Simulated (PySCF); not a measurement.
# HC≡CCH2F (C₃H₃F): NMR shifts at several levels of theory, part 1 of 2

Aim: compute the NMR shifts of HC≡CCH2F (C₃H₃F) (`C#CCF`) at several levels, and see how far they spread and what each costs.

Programs: PySCF 2.14.0, with density-fitted response routines of our own. Each step states its level of theory. These are calculated values for one molecule in the gas phase, unless marked as measured. Atoms count from 0, in the outputs and in this text.

**What was measured.**

G. Saielli, R. Bini, A. Bagno, Computational 19F NMR. 2. Organic compounds, RSC Adv. 2014, ESI (exp. from Berger-Braun-Kalinowski 1994 and Everett 1995) reports: ¹⁹F shift of F3 against CFCl3 (phase not stated) -217.5 ppm.

The runs below are set against these values where they give the same quantity.

### Step 1. The starting structure

7 atoms, charge 0, multiplicity 1; geometry from: MMFF94s.

Bonds of the start (Å): C0–C1 1.20, C1–C2 1.46, C2–F3 1.36, C0–H4 1.07, C2–H5 1.09, C2–H6 1.09.

### Step 2. Geometry optimisation at PBE0-D3(BJ)/def2-SVP

What the job is given:

```
{"job": {"xc": "PBE0", "basis": "def2-SVP", "d3": "d3bj", "grid": 1, "kind": "geom"}, "charge": 0, "multiplicity": 1}
C      1.613583    -0.250961    -0.407732
C      0.490289    -0.098335    -0.010326
C     -0.877433     0.088540     0.472424
F     -1.472803     1.052201    -0.280491
H      2.608894    -0.380372    -0.766216
H     -0.895422     0.415859     1.515264
H     -1.467107    -0.826933     0.376668
```

The log of the run:

```text
step   0  E = -215.47570104  max force = 0.016456
step   1  E = -215.47683633  max force = 0.002547
step   2  E = -215.47689841  max force = 0.000519
step   3  E = -215.47691241  max force = 0.000439
step   4  E = -215.47691782  max force = 0.000318
optimisation converged
```

Wall time 6.5 s (1 thread, shared host).

Step by step:

```csv
step,energy from step 0 (eV),largest force component (eV/Å)
0,0.0000,0.8462
1,-0.0309,0.1310
2,-0.0326,0.0267
3,-0.0330,0.0226
4,-0.0331,0.0164
```

Distances of close pairs at the start and the end, largest changes first:

```csv
bond,before (Å),after (Å),change (Å)
C2–H6,1.093,1.104,+0.011
C2–H5,1.093,1.104,+0.011
C0–H4,1.066,1.075,+0.009
C0–C1,1.201,1.210,+0.008
C2–F3,1.360,1.368,+0.008
C1–C2,1.462,1.458,-0.004
```

The end geometry stands in the next job.

```csv
at the end point,value
point group (found at 0.08 Å tolerance),Cs
"rotational constants (GHz, main isotopes)","36.532, 4.582, 4.179"
dipole moment (D),1.70
```

### Step 3. Shielding tensors: WP04/pcSseg-2

What the job is given:

```
{"job": {"kind": "nmr", "xc": "WP04", "basis": "pcSseg-2", "pop": false}, "charge": 0, "multiplicity": 1}
C      1.622885    -0.287462    -0.375305
C      0.485031    -0.095163    -0.012369
C     -0.885097     0.127854     0.434261
F     -1.512905     1.098307    -0.298285
H      2.634122    -0.460438    -0.695334
H     -0.884024     0.428546     1.496631
H     -1.459794    -0.811086     0.349166
```

Method: GIAO WP04/pcSseg-2 NMR shielding, non-relativistic, gas phase.

The log of the run:

```text
coarse grid: 6208 points
cycle   1  E = -220.4203721117  dE =  4.000e-01  |g| = 8.235e-01  |ddm| = 2.169e+00
cycle   2  E = -220.2836377825  dE =  1.367e-01  |g| = 1.256e+00  |ddm| = 1.692e+00
cycle   3  E = -220.5267386682  dE = -2.431e-01  |g| = 1.638e-01  |ddm| = 1.215e+00
cycle   4  E = -220.5309974317  dE = -4.259e-03  |g| = 7.393e-02  |ddm| = 1.647e-01
cycle   5  E = -220.5317747011  dE = -7.773e-04  |g| = 4.888e-02  |ddm| = 8.308e-02
cycle   6  E = -220.5323582312  dE = -5.835e-04  |g| = 5.077e-03  |ddm| = 4.086e-02
cycle   7  E = -220.5323644679  dE = -6.237e-06  |g| = 1.393e-03  |ddm| = 5.213e-03
final grid: 61344 points
cycle   8  E = -220.5375555102  dE = -8.176e-05  |g| = 6.367e-03  |ddm| = 5.171e-02
cycle   9  E = -220.5375483124  dE =  7.198e-06  |g| = 9.470e-03  |ddm| = 1.113e-02
cycle  10  E = -220.5375629752  dE = -1.466e-05  |g| = 1.007e-03  |ddm| = 5.836e-03
cycle  11  E = -220.5375631428  dE = -1.677e-07  |g| = 2.978e-04  |ddm| = 1.324e-03
cycle  12  E = -220.5375631615  dE = -1.869e-08  |g| = 4.358e-05  |ddm| = 3.365e-04
cycle  13  E = -220.5375631613  dE =  2.030e-10  |g| = 4.616e-05  |ddm| = 5.460e-05
cycle  14  E = -220.5375631619  dE = -5.308e-10  |g| = 3.438e-06  |ddm| = 3.401e-05
converged SCF energy = -220.5375631619

GIAO shielding tensors (ppm)
atom      isotropic    diamagn.    paramagn.     s11        s22        s33       span
  0 C       93.965     267.189    -173.224     20.784     29.586    231.525    210.740
  1 C       95.536     266.074    -170.538     -5.681     -4.763    297.052    302.733
  2 C       96.695     234.651    -137.956     65.340     70.633    154.113     88.773
  3 F      406.966     470.622     -63.656    367.325    401.808    451.764     84.439
  4 H       29.340      31.431      -2.091     25.146     25.309     37.566     12.420
  5 H       26.778      27.114      -0.336     22.692     27.280     30.362      7.670
  6 H       26.778      27.369      -0.591     22.693     27.280     30.362      7.669
```

Run time: 9.6 s. Hardware: 1 thread, shared host.

The references, computed at this level on geometries of the same kind, shield at (ppm): ¹H TMS 31.61, ¹³C TMS 172.1, ¹⁹F CFCl3 177.3. Their shielding less the atom's gives the shift. The references are single molecules in the gas phase, so shifts against H2O, NH3, PH3, H3PO4 or CFCl3 are not on the usual liquid scales and can be off by tens of ppm. Atoms listed in one row are averaged.

```csv
atoms,environment,σ (ppm),δ (ppm),measured
C0,terminal alkyne carbon,94.0,78.1,–
C1,alkyne carbon,95.5,76.6,–
C2,propargylic sp3 CH2 bonded to F,96.7,75.4,–
"H5, H6",hydrogen on a propargylic sp3 CH2 bonded to F,26.78,4.83,–
H4,hydrogen on a terminal alkyne carbon,29.34,2.27,–
F3,fluorine on an sp3 carbon,407.0,-229.6,-217.5
```

Sources of the measured values: G. Saielli, R. Bini, A. Bagno, Computational 19F NMR. 2. Organic compounds, RSC Adv. 2014, ESI (exp. from Berger-Braun-Kalinowski 1994 and Everett 1995), against CFCl3.

### Step 4. NMR shieldings: B97-2/pcSseg-2

Same as in step 3 but for these lines:

```diff
@@ -1,2 +1,2 @@
-{"job": {"kind": "nmr", "xc": "WP04", "basis": "pcSseg-2", "pop": false}, "charge": 0, "multiplicity": 1}
+{"job": {"kind": "nmr", "xc": "B97-2", "basis": "pcSseg-2", "pop": false}, "charge": 0, "multiplicity": 1}
 C      1.622885    -0.287462    -0.375305
```

Level: GIAO B97-2/pcSseg-2 NMR shielding, non-relativistic, gas phase.

The log of the run:

```text
coarse grid: 6208 points
cycle   1  E = -215.8386615799  dE =  4.117e-01  |g| = 5.608e-01  |ddm| = 1.992e+00
cycle   2  E = -215.7953733130  dE =  4.329e-02  |g| = 7.800e-01  |ddm| = 1.053e+00
cycle   3  E = -215.8916297378  dE = -9.626e-02  |g| = 1.046e-01  |ddm| = 7.045e-01
cycle   4  E = -215.8931771742  dE = -1.547e-03  |g| = 5.817e-02  |ddm| = 1.065e-01
cycle   5  E = -215.8939176413  dE = -7.405e-04  |g| = 2.025e-02  |ddm| = 5.411e-02
cycle   6  E = -215.8940133680  dE = -9.573e-05  |g| = 3.368e-03  |ddm| = 2.031e-02
cycle   7  E = -215.8940161484  dE = -2.780e-06  |g| = 6.518e-04  |ddm| = 3.464e-03
final grid: 61344 points
cycle   8  E = -215.8931187756  dE = -6.301e-05  |g| = 4.973e-03  |ddm| = 1.045e-01
cycle   9  E = -215.8931156361  dE =  3.139e-06  |g| = 6.689e-03  |ddm| = 8.057e-03
cycle  10  E = -215.8931218758  dE = -6.240e-06  |g| = 5.487e-04  |ddm| = 4.845e-03
cycle  11  E = -215.8931219167  dE = -4.085e-08  |g| = 2.202e-04  |ddm| = 4.203e-04
cycle  12  E = -215.8931219249  dE = -8.226e-09  |g| = 1.231e-04  |ddm| = 2.329e-04
cycle  13  E = -215.8931219285  dE = -3.601e-09  |g| = 2.747e-05  |ddm| = 1.103e-04
cycle  14  E = -215.8931219287  dE = -1.721e-10  |g| = 2.913e-06  |ddm| = 2.047e-05
converged SCF energy = -215.8931219287

GIAO shielding tensors (ppm)
atom      isotropic    diamagn.    paramagn.     s11        s22        s33       span
  0 C      101.080     264.272    -163.192     31.790     41.305    230.145    198.356
  1 C      101.467     263.089    -161.622      2.795      4.055    297.553    294.758
  2 C      110.842     238.438    -127.596     80.532     84.374    167.620     87.088
  3 F      417.646     467.808     -50.162    382.677    401.250    469.012     86.336
  4 H       28.950      32.057      -3.107     24.652     24.843     37.357     12.705
  5 H       26.431      27.460      -1.028     22.155     26.968     30.171      8.016
  6 H       26.432      27.738      -1.306     22.156     26.969     30.171      8.015
```

Run time: 9.6 s. Hardware: 1 thread, shared host.

In short: δ C0 82.4, C1 82.0, C2 72.6, F3 -240.2, H5 4.93, H4 2.41 ppm (means over like atoms).

### Step 5. NMR shieldings: BHandHLYP/pcSseg-2

Same as in step 4 but for these lines:

```diff
@@ -1,2 +1,2 @@
-{"job": {"kind": "nmr", "xc": "B97-2", "basis": "pcSseg-2", "pop": false}, "charge": 0, "multiplicity": 1}
+{"job": {"kind": "nmr", "xc": "BHandHLYP", "basis": "pcSseg-2", "pop": false}, "charge": 0, "multiplicity": 1}
 C      1.622885    -0.287462    -0.375305
```

With the program's defaults for keys left out, this is: GIAO BHandHLYP/pcSseg-2 NMR shielding, non-relativistic, gas phase.

The log of the run:

```text
coarse grid: 6208 points
cycle   1  E = -215.7987904515  dE =  4.780e-01  |g| = 5.367e-01  |ddm| = 1.992e+00
cycle   2  E = -215.8019554063  dE = -3.165e-03  |g| = 5.724e-01  |ddm| = 6.834e-01
cycle   3  E = -215.8519334888  dE = -4.998e-02  |g| = 6.633e-02  |ddm| = 3.856e-01
cycle   4  E = -215.8524484630  dE = -5.150e-04  |g| = 4.228e-02  |ddm| = 7.946e-02
cycle   5  E = -215.8528486323  dE = -4.002e-04  |g| = 1.179e-02  |ddm| = 4.305e-02
cycle   6  E = -215.8528786144  dE = -2.998e-05  |g| = 2.673e-03  |ddm| = 1.327e-02
cycle   7  E = -215.8528803161  dE = -1.702e-06  |g| = 2.117e-04  |ddm| = 3.571e-03
final grid: 61344 points
cycle   8  E = -215.8560300631  dE = -1.980e-05  |g| = 2.379e-03  |ddm| = 2.249e-02
cycle   9  E = -215.8560301728  dE = -1.097e-07  |g| = 2.357e-03  |ddm| = 3.719e-03
cycle  10  E = -215.8560310146  dE = -8.418e-07  |g| = 2.721e-04  |ddm| = 1.484e-03
cycle  11  E = -215.8560310229  dE = -8.345e-09  |g| = 1.331e-04  |ddm| = 4.334e-04
cycle  12  E = -215.8560310263  dE = -3.352e-09  |g| = 5.477e-05  |ddm| = 1.717e-04
cycle  13  E = -215.8560310270  dE = -7.179e-10  |g| = 5.472e-06  |ddm| = 5.207e-05
converged SCF energy = -215.8560310270

GIAO shielding tensors (ppm)
atom      isotropic    diamagn.    paramagn.     s11        s22        s33       span
  0 C       98.496     261.173    -162.677     28.570     38.650    228.269    199.699
  1 C      101.665     260.365    -158.700     -0.130      1.343    303.781    303.911
  2 C      113.988     235.486    -121.498     84.882     86.814    170.268     85.386
  3 F      426.086     467.486     -41.400    391.409    408.059    478.789     87.381
  4 H       28.836      32.292      -3.455     24.530     24.707     37.272     12.741
  5 H       26.646      27.699      -1.054     22.346     27.108     30.482      8.136
  6 H       26.646      27.905      -1.259     22.347     27.109     30.482      8.136
```

Run time: 8.9 s. Hardware: 1 thread, shared host.

Key values: δ C0 85.8, C1 82.6, C2 70.3, F3 -224.1, H5 4.80, H4 2.61 ppm (means over like atoms).

### Step 6. Nuclear shieldings: CAM-B3LYP/pcSseg-2

Same as in step 5 but for these lines:

```diff
@@ -1,2 +1,2 @@
-{"job": {"kind": "nmr", "xc": "BHandHLYP", "basis": "pcSseg-2", "pop": false}, "charge": 0, "multiplicity": 1}
+{"job": {"kind": "nmr", "xc": "CAM-B3LYP", "basis": "pcSseg-2", "pop": false}, "charge": 0, "multiplicity": 1}
 C      1.622885    -0.287462    -0.375305
```

Method: GIAO CAM-B3LYP/pcSseg-2 NMR shielding, non-relativistic, gas phase.

The log of the run:

```text
coarse grid: 6208 points
cycle   1  E = -215.8211497859  dE =  4.557e-01  |g| = 5.625e-01  |ddm| = 1.938e+00
cycle   2  E = -215.8079855713  dE =  1.316e-02  |g| = 6.835e-01  |ddm| = 7.825e-01
cycle   3  E = -215.8769345127  dE = -6.895e-02  |g| = 7.276e-02  |ddm| = 4.747e-01
cycle   4  E = -215.8776947453  dE = -7.602e-04  |g| = 3.578e-02  |ddm| = 7.873e-02
cycle   5  E = -215.8779520442  dE = -2.573e-04  |g| = 1.353e-02  |ddm| = 3.985e-02
cycle   6  E = -215.8779906616  dE = -3.862e-05  |g| = 3.187e-03  |ddm| = 1.461e-02
cycle   7  E = -215.8779930649  dE = -2.403e-06  |g| = 3.212e-04  |ddm| = 3.791e-03
final grid: 61344 points
cycle   8  E = -215.8821156227  dE = -3.443e-05  |g| = 3.316e-03  |ddm| = 2.529e-02
cycle   9  E = -215.8821153334  dE =  2.894e-07  |g| = 3.781e-03  |ddm| = 4.565e-03
cycle  10  E = -215.8821174049  dE = -2.072e-06  |g| = 3.949e-04  |ddm| = 2.117e-03
cycle  11  E = -215.8821174243  dE = -1.937e-08  |g| = 1.650e-04  |ddm| = 6.116e-04
cycle  12  E = -215.8821174289  dE = -4.697e-09  |g| = 7.229e-05  |ddm| = 2.104e-04
cycle  13  E = -215.8821174301  dE = -1.191e-09  |g| = 1.122e-05  |ddm| = 7.008e-05
cycle  14  E = -215.8821174302  dE = -2.882e-11  |g| = 1.850e-06  |ddm| = 1.101e-05
converged SCF energy = -215.8821174302

GIAO shielding tensors (ppm)
atom      isotropic    diamagn.    paramagn.     s11        s22        s33       span
  0 C       95.990     261.194    -165.204     24.872     35.283    227.815    202.944
  1 C       97.152     260.754    -163.602     -5.721     -4.514    301.692    307.413
  2 C      108.910     233.480    -124.570     78.067     79.925    168.739     90.672
  3 F      422.476     467.859     -45.383    387.493    402.651    477.283     89.790
  4 H       28.814      32.116      -3.303     24.555     24.738     37.148     12.593
  5 H       26.412      27.595      -1.184     22.154     26.980     30.100      7.946
  6 H       26.412      27.743      -1.331     22.155     26.981     30.100      7.945
```

Wall time 12 s (1 thread, shared host).

This run: δ C0 86.6, C1 85.4, C2 73.6, F3 -236.5, H5 4.93, H4 2.52 ppm (means over like atoms).

### Step 7. NMR shieldings: wB97X-D/pcSseg-2

Same as in step 6 but for these lines:

```diff
@@ -1,2 +1,2 @@
-{"job": {"kind": "nmr", "xc": "CAM-B3LYP", "basis": "pcSseg-2", "pop": false}, "charge": 0, "multiplicity": 1}
+{"job": {"kind": "nmr", "xc": "wB97X-D", "basis": "pcSseg-2", "pop": false}, "charge": 0, "multiplicity": 1}
 C      1.622885    -0.287462    -0.375305
```

Method: GIAO wB97X-D/pcSseg-2 NMR shielding, non-relativistic, gas phase.

The log of the run:

```text
coarse grid: 6208 points
cycle   1  E = -215.8327265268  dE =  4.685e-01  |g| = 5.687e-01  |ddm| = 1.981e+00
cycle   2  E = -215.8342407017  dE = -1.514e-03  |g| = 6.263e-01  |ddm| = 6.663e-01
cycle   3  E = -215.8913487917  dE = -5.711e-02  |g| = 6.530e-02  |ddm| = 3.749e-01
cycle   4  E = -215.8919950337  dE = -6.462e-04  |g| = 3.045e-02  |ddm| = 7.357e-02
cycle   5  E = -215.8921856248  dE = -1.906e-04  |g| = 1.202e-02  |ddm| = 3.667e-02
cycle   6  E = -215.8922171387  dE = -3.151e-05  |g| = 2.746e-03  |ddm| = 1.371e-02
cycle   7  E = -215.8922190480  dE = -1.909e-06  |g| = 3.778e-04  |ddm| = 3.796e-03
final grid: 61344 points
cycle   8  E = -215.8960541402  dE = -1.202e-04  |g| = 8.748e-03  |ddm| = 9.443e-02
cycle   9  E = -215.8960513801  dE =  2.760e-06  |g| = 1.016e-02  |ddm| = 1.075e-02
cycle  10  E = -215.8960647566  dE = -1.338e-05  |g| = 3.352e-04  |ddm| = 4.853e-03
cycle  11  E = -215.8960647629  dE = -6.277e-09  |g| = 3.468e-04  |ddm| = 8.034e-04
cycle  12  E = -215.8960647908  dE = -2.794e-08  |g| = 6.327e-05  |ddm| = 3.520e-04
cycle  13  E = -215.8960647922  dE = -1.338e-09  |g| = 1.193e-05  |ddm| = 8.288e-05
cycle  14  E = -215.8960647923  dE = -1.509e-10  |g| = 4.661e-06  |ddm| = 2.567e-05
converged SCF energy = -215.8960647923

GIAO shielding tensors (ppm)
atom      isotropic    diamagn.    paramagn.     s11        s22        s33       span
  0 C       98.130     262.322    -164.192     27.206     37.033    230.150    202.944
  1 C       99.775     261.733    -161.958     -1.684      0.174    300.837    302.522
  2 C      111.582     237.250    -125.668     81.159     83.915    169.671     88.512
  3 F      422.638     466.806     -44.167    388.477    403.485    475.954     87.477
  4 H       28.871      32.112      -3.241     24.551     24.733     37.330     12.778
  5 H       26.525      27.482      -0.957     22.276     27.018     30.281      8.005
  6 H       26.527      27.702      -1.174     22.279     27.020     30.282      8.003
```

Wall time 12 s (1 thread, shared host).

Key values: δ C0 86.3, C1 84.6, C2 72.8, F3 -236.2, H5 4.83, H4 2.48 ppm (means over like atoms).

### Step 8. NMR shieldings: LC-wPBE/pcSseg-2

Same as in step 7 but for these lines:

```diff
@@ -1,2 +1,2 @@
-{"job": {"kind": "nmr", "xc": "wB97X-D", "basis": "pcSseg-2", "pop": false}, "charge": 0, "multiplicity": 1}
+{"job": {"kind": "nmr", "xc": "LC-wPBE", "basis": "pcSseg-2", "pop": false}, "charge": 0, "multiplicity": 1}
 C      1.622885    -0.287462    -0.375305
```

Level: GIAO LC-wPBE/pcSseg-2 NMR shielding, non-relativistic, gas phase.

The log of the run:

```text
coarse grid: 6208 points
cycle   1  E = -215.7591064749  dE =  5.025e-01  |g| = 5.854e-01  |ddm| = 1.934e+00
cycle   2  E = -215.7701033550  dE = -1.100e-02  |g| = 6.130e-01  |ddm| = 6.075e-01
cycle   3  E = -215.8234214297  dE = -5.332e-02  |g| = 6.256e-02  |ddm| = 3.388e-01
cycle   4  E = -215.8240607209  dE = -6.393e-04  |g| = 2.639e-02  |ddm| = 6.700e-02
cycle   5  E = -215.8242074285  dE = -1.467e-04  |g| = 9.744e-03  |ddm| = 3.191e-02
cycle   6  E = -215.8242277422  dE = -2.031e-05  |g| = 2.856e-03  |ddm| = 1.193e-02
cycle   7  E = -215.8242298269  dE = -2.085e-06  |g| = 4.348e-04  |ddm| = 3.629e-03
final grid: 61344 points
cycle   8  E = -215.8272528798  dE = -8.843e-05  |g| = 7.891e-03  |ddm| = 7.462e-02
cycle   9  E = -215.8272523730  dE =  5.068e-07  |g| = 8.830e-03  |ddm| = 7.999e-03
cycle  10  E = -215.8272623472  dE = -9.974e-06  |g| = 3.668e-04  |ddm| = 4.054e-03
cycle  11  E = -215.8272622775  dE =  6.967e-08  |g| = 2.228e-04  |ddm| = 1.021e-03
cycle  12  E = -215.8272622875  dE = -9.936e-09  |g| = 9.123e-05  |ddm| = 2.651e-04
cycle  13  E = -215.8272622895  dE = -1.969e-09  |g| = 1.612e-05  |ddm| = 9.724e-05
cycle  14  E = -215.8272622896  dE = -1.288e-10  |g| = 4.397e-06  |ddm| = 3.737e-05
converged SCF energy = -215.8272622896

GIAO shielding tensors (ppm)
atom      isotropic    diamagn.    paramagn.     s11        s22        s33       span
  0 C       96.393     264.251    -167.858     24.365     34.437    230.375    206.010
  1 C      100.204     263.005    -162.801     -2.767     -0.375    303.755    306.522
  2 C      114.213     235.568    -121.356     83.285     84.828    174.525     91.239
  3 F      431.674     466.391     -34.717    402.023    408.278    484.721     82.698
  4 H       28.828      31.589      -2.761     24.485     24.670     37.329     12.844
  5 H       26.529      27.611      -1.082     22.298     26.931     30.357      8.059
  6 H       26.529      27.812      -1.282     22.299     26.932     30.357      8.057
```

It took 15 s on 1 thread, shared host.

Key values: δ C0 91.9, C1 88.1, C2 74.1, F3 -228.0, H5 4.79, H4 2.49 ppm (means over like atoms).

### Step 9. Nuclear shieldings: PBE0/STO-3G

Same as in step 8 but for these lines:

```diff
@@ -1,2 +1,2 @@
-{"job": {"kind": "nmr", "xc": "LC-wPBE", "basis": "pcSseg-2", "pop": false}, "charge": 0, "multiplicity": 1}
+{"job": {"kind": "nmr", "xc": "PBE0", "basis": "STO-3G", "pop": true}, "charge": 0, "multiplicity": 1}
 C      1.622885    -0.287462    -0.375305
```

With the program's defaults for keys left out, this is: GIAO PBE0/STO-3G NMR shielding, non-relativistic, gas phase.

The log of the run:

```text
coarse grid: 6208 points
cycle   1  E = -212.7424683704  dE =  5.205e-01  |g| = 3.787e-01  |ddm| = 3.597e+00
cycle   2  E = -212.7546595224  dE = -1.219e-02  |g| = 3.767e-01  |ddm| = 1.074e+00
cycle   3  E = -212.7962740483  dE = -4.161e-02  |g| = 7.047e-02  |ddm| = 5.069e-01
cycle   4  E = -212.7971122052  dE = -8.382e-04  |g| = 4.486e-02  |ddm| = 1.094e-01
cycle   5  E = -212.7976607802  dE = -5.486e-04  |g| = 2.897e-03  |ddm| = 4.593e-02
cycle   6  E = -212.7976638411  dE = -3.061e-06  |g| = 1.355e-04  |ddm| = 4.732e-03
final grid: 61344 points
cycle   7  E = -212.7771430118  dE = -4.860e-06  |g| = 2.854e-03  |ddm| = 9.583e-03
cycle   8  E = -212.7771434004  dE = -3.886e-07  |g| = 2.698e-03  |ddm| = 6.920e-03
cycle   9  E = -212.7771453957  dE = -1.995e-06  |g| = 8.225e-04  |ddm| = 3.520e-03
cycle  10  E = -212.7771455790  dE = -1.833e-07  |g| = 8.394e-05  |ddm| = 8.561e-04
cycle  11  E = -212.7771455812  dE = -2.176e-09  |g| = 4.012e-06  |ddm| = 1.060e-04
cycle  12  E = -212.7771455812  dE = -8.868e-12  |g| = 1.331e-06  |ddm| = 1.131e-05
converged SCF energy = -212.7771455812

GIAO shielding tensors (ppm)
atom      isotropic    diamagn.    paramagn.     s11        s22        s33       span
  0 C      164.326     264.847    -100.521    118.687    123.897    250.392    131.705
  1 C      174.635     264.925     -90.290    111.762    118.058    294.085    182.323
  2 C      181.471     246.710     -65.239    155.116    167.170    222.126     67.010
  3 F      450.501     452.014      -1.513    409.474    460.036    481.992     72.518
  4 H       29.910      30.348      -0.438     25.478     25.525     38.728     13.250
  5 H       30.078      28.710       1.368     25.735     28.361     36.138     10.403
  6 H       30.078      28.950       1.128     25.735     28.362     36.138     10.403
```

Run time: 1.1 s. Hardware: 1 thread, shared host.

Key values: δ C0 70.4, C1 60.1, C2 53.2, F3 -146.1, H4 2.69, H5 2.53 ppm (means over like atoms).

(Continued in part 2 of 2.)
